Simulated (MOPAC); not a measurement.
MOPAC input (PM6):

```
PM6 FORCE THERMO(298,298) PRECISE LET UHF MS=0.5 GEO-OK AUX(PRECISION=9) THREADS=1
CH4N

C     0.05093137 1    0.63065943 1    0.04012793 1
N    -0.01022319 1   -0.81538826 1    0.04378179 1
H    -0.94864259 1    1.10361273 1    0.05767389 1
H    -0.49908689 1   -1.17033604 1   -0.77022741 1
H     0.59241044 1    0.96984384 1    0.94580849 1
H     0.58933623 1    1.03631060 1   -0.83663207 1
```

At PM6 this structure of the CH3NH radical is a saddle point, not a minimum: it has one imaginary mode, 206i cm-1, in the part of the log left out below. MOPAC still prints "SYSTEM IS A GROUND STATE", and its thermochemistry counts that mode as a real vibration, despite the note under the table.

Output:

```
 *******************************************************************************
 **                                                                           **
 **                              MOPAC v23.2.5                                **
 **                                                                           **
 *******************************************************************************
 ** MOPAC's Digital Object Identifier: https://doi.org/10.5281/zenodo.6511958 **
 **                                                                           **
 ** Please cite the open-source release paper for use of this MOPAC version:  **
 ** J. E. Moussa and J. J. P. Stewart (2026)                                  **
 ** MOPAC: An open-source semiempirical molecular orbital program             **
 ** J. Open Source Softw., 11(119), 8025, https://doi.org/10.21105/joss.08025 **
 *******************************************************************************

                              PM6 CALCULATION RESULTS

 *******************************************************************************
 *  PM6        - The PM6 Hamiltonian to be used
 *  GEO-OK     - OVERRIDE INTERATOMIC DISTANCE AND OTHER SAFETY CHECKS
 *  UHF        - UNRESTRICTED HARTREE-FOCK CALCULATION
 *  MS=        - IN MECI, MAGNETIC COMPONENT OF SPIN =  0.5
 *  LET        - OVERRIDE SOME SAFETY CHECKS
 *  PRECISE    - TIGHTER CRITERIA TO BE USED
 *  FORCE      - FORCE CALCULATION SPECIFIED
 *  AUX        - OUTPUT AUXILIARY INFORMATION
 *  THERMO     - THERMODYNAMIC QUANTITIES TO BE CALCULATED
 *******************************************************************************
PM6 FORCE THERMO(298,298) PRECISE LET UHF MS=0.5 GEO-OK AUX(PRECISION=9) THREADS=1
 CH4N

   ATOM   CHEMICAL          X               Y               Z
  NUMBER   SYMBOL      (ANGSTROMS)     (ANGSTROMS)     (ANGSTROMS)

     1       C          0.05093137  *   0.63065943  *   0.04012793  *
     2       N         -0.01022319  *  -0.81538826  *   0.04378179  *
     3       H         -0.94864259  *   1.10361273  *   0.05767389  *
     4       H         -0.49908689  *  -1.17033604  *  -0.77022741  *
     5       H          0.59241044  *   0.96984384  *   0.94580849  *
     6       H          0.58933623  *   1.03631060  *  -0.83663207  *

          CARTESIAN COORDINATES

    NO.       ATOM           X           Y           Z

     1         C          0.0509      0.6307      0.0401
     2         N         -0.0102     -0.8154      0.0438
     3         H         -0.9486      1.1036      0.0577
     4         H         -0.4991     -1.1703     -0.7702
     5         H          0.5924      0.9698      0.9458
     6         H          0.5893      1.0363     -0.8366

 General Reference for PM6:
 "Optimization of Parameters for Semiempirical Methods V: Modification of NDDO Approximations
 and Application to 70 Elements", J. J. P. Stewart, J. Mol. Mod., 13, 1173-1213 (2007)
 URL: https://link.springer.com/article/10.1007/s00894-007-0233-4

           Empirical Formula: C H4 N  =     6 atoms

      MOLECULAR POINT GROUP   :   Cs

          UHF CALCULATION, NO. OF ALPHA ELECTRONS =    7
[...]
 TRAVEL (Ang.)       0.2045         C 1 -- H 5         +19.6% ( 52.9%)     10.5%
 REDUCED MASS        1.2203         C 1 -- N 2         +17.2% ( 49.5%)     77.7%
 EFFECTIVE MASS      4.2048         N 2 -- H 4         +12.6% ( 42.5%)     14.9%
 FORCE CONSTANT      1.2549

 VIBRATION          8    5A'         ATOM PAIR     ENERGY CONTRIBUTION    RADIAL
 FREQUENCY          1337.94         N 2 -- H 4         +52.8% ( 70.7%)      5.8%
 TRANSITION DIPOLE   0.2072         C 1 -- H 5         +30.9% ( 54.1%)      3.5%
 TRAVEL (Ang.)       0.3201         C 1 -- N 2          +7.9% ( 27.3%)     12.7%
 REDUCED MASS        0.4920         C 1 -- H 6          +4.2% ( 20.0%)     18.0%
 EFFECTIVE MASS      2.2892
 FORCE CONSTANT      0.5189

 VIBRATION          9    4A"         ATOM PAIR     ENERGY CONTRIBUTION    RADIAL
 FREQUENCY          2652.78         C 1 -- H 3         +49.3% ( 72.2%)     98.0%
 TRANSITION DIPOLE   0.6881         C 1 -- H 6         +49.3% ( 72.2%)     98.0%
 TRAVEL (Ang.)       0.2260         C 1 -- N 2          +0.8% (  9.1%)      0.0%
 REDUCED MASS        0.4978         C 1 -- H 5          +0.7% (  8.7%)      0.0%
 EFFECTIVE MASS      1.4347
 FORCE CONSTANT      2.0641

 VIBRATION         10    6A'         ATOM PAIR     ENERGY CONTRIBUTION    RADIAL
 FREQUENCY          2662.19         C 1 -- H 5         +57.4% ( 78.0%)     99.5%
 TRANSITION DIPOLE   0.6861         C 1 -- H 6         +20.5% ( 46.6%)     88.8%
 TRAVEL (Ang.)       0.2432         C 1 -- H 3         +20.5% ( 46.6%)     88.8%
 REDUCED MASS        0.4284         C 1 -- N 2          +0.9% (  9.6%)      0.2%
 EFFECTIVE MASS      1.4347
 FORCE CONSTANT      1.7887

 VIBRATION         11    7A'         ATOM PAIR     ENERGY CONTRIBUTION    RADIAL
 FREQUENCY          2755.37         C 1 -- H 5         +39.4% ( 60.5%)     96.9%
 TRANSITION DIPOLE   0.3851         C 1 -- H 6         +28.8% ( 51.7%)     95.1%
 TRAVEL (Ang.)       0.2777         C 1 -- H 3         +28.8% ( 51.7%)     95.1%
 REDUCED MASS        0.3174         N 2 -- H 4          +2.7% ( 15.9%)     97.8%
 EFFECTIVE MASS      1.1262
 FORCE CONSTANT      1.4197

 VIBRATION         12    8A'         ATOM PAIR     ENERGY CONTRIBUTION    RADIAL
 FREQUENCY          2785.78         N 2 -- H 4         +96.5% ( 98.3%)     99.6%
 TRANSITION DIPOLE   0.5167         C 1 -- H 5          +2.5% ( 15.8%)     98.3%
 TRAVEL (Ang.)       0.1656         C 1 -- N 2          +0.5% (  7.2%)     13.1%
 REDUCED MASS        0.8825         C 1 -- H 3          +0.2% (  4.8%)     50.4%
 EFFECTIVE MASS      1.3907
 FORCE CONSTANT      4.0350

      SYMMETRY NUMBER FOR POINT-GROUP Cs  =  1

          SYSTEM IS A GROUND STATE

 CH4N

          MOLECULE IS NOT LINEAR

          THERE ARE 12 GENUINE VIBRATIONS IN THIS SYSTEM
          THIS THERMODYNAMICS CALCULATION IS LIMITED TO
          MOLECULES WHICH HAVE NO INTERNAL ROTATIONS

                    CALCULATED THERMODYNAMIC PROPERTIES
                                          *
   TEMP. (K)   PARTITION FUNCTION   H.O.F.    ENTHALPY  HEAT CAPACITY ENTROPY
                                   KCAL/MOL   CAL/MOLE    CAL/K/MOL  CAL/K/MOL

 298.00  VIB.     0.1636D+01                   439.2088     3.4987     2.4515
         ROT.     0.3167D+04                   888.2803     2.9808    18.9988
         INT.     0.5180D+04                  1327.4891     6.4795    21.4504
         TRA.     0.1592D+27                  1480.4672     4.9680    36.1318
         TOT.                       35.075    2807.9563    11.4475    57.5822

   *: NOTE: HEATS OF FORMATION ARE RELATIVE TO THE
            ELEMENTS IN THEIR STANDARD STATE AT 298K
              (=  Standard Enthalpy of Formation).

            Hvib:  Zero-point energy is not included.
                   frequencies of less than zero cm-1 are not included.
            Hrot = (3/2)RT
            Htra = (3/2)RT + pV = (5/2)RT

            Heat capacity is Cp, not Cv

          For more information, see: HTTP://OpenMOPAC.net/Manual/thermochemistry.html

           FORCE CONSTANT IN CARTESIAN COORDINATES (Millidynes/A)

    ATOM   CHEMICAL       X               Y               Z
   NUMBER   SYMBOL  FORCE CONSTANT  FORCE CONSTANT  FORCE CONSTANT

      1       C        7.776923        5.602497        6.018530
      2       N        7.366668        1.271409        3.708774
      3       H        1.240788        3.442411        0.478882
      4       H        1.501298        0.872742        2.798768
      5       H        1.183874        1.262723        2.905492
      6       H        1.240788        1.294483        2.626811

 **********************
 *                    *
 * JOB ENDED NORMALLY *
 *                    *
 **********************

 == MOPAC DONE ==
```
